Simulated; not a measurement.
According to the unnamed program at the r²SCAN+D4 level (PAW), CaI2 in the CdI2 type structure (P-3m1) relaxes to a = 4.490 Å, c = 7.057 Å. Ca has 6 nearest neighbours from 3.14 Å (octahedral); I has 3 nearest neighbours from 3.14 Å (trigonal pyramidal). Against the elements it lies at -1.87 eV/atom, with no fitted shifts.

The Kohn–Sham gap is 4.02 eV (indirect). The valence maximum lies at Γ and the conduction minimum at M (3 equivalent valleys). The screened hybrid HSE06 puts the gap at 4.63 eV. Gap from r²SCAN+D4 with spin–orbit coupling: 3.73 eV. The electron mass is 0.35, 1.2, 3.3 mₑ (principal values). The hole mass is 0.33, 2.6, 2.6 mₑ (principal values).

Bader charges are Ca +1.52, I -0.76 e.

Measured, for comparison: ΔH_f (eV/atom) -1.85 [room temperature; 298 K; as given in Amanda Wang, Ryan Kingsbury, Matthew McDermott et al., Scientific Reports (2021), doi:10.1038/s41598-021-94550-5] against -1.87. The calculation is for a static lattice.

The first step of the workflow began from a Materials Project structure, measured or hypothetical; the Crystallography Open Database files this formula in space group No. 164, but the cells were not matched. Whether it is the stable phase at ambient conditions was not checked. The cell was relaxed with r²SCAN+D4 under the symmetry of its start; its stability against distortions is not shown here. The references are the lowest solids computed at this level, not always the standard phases. Spin–orbit coupling is left out wherever it is not named.

Potentials: the later of the program's two PAW sets.
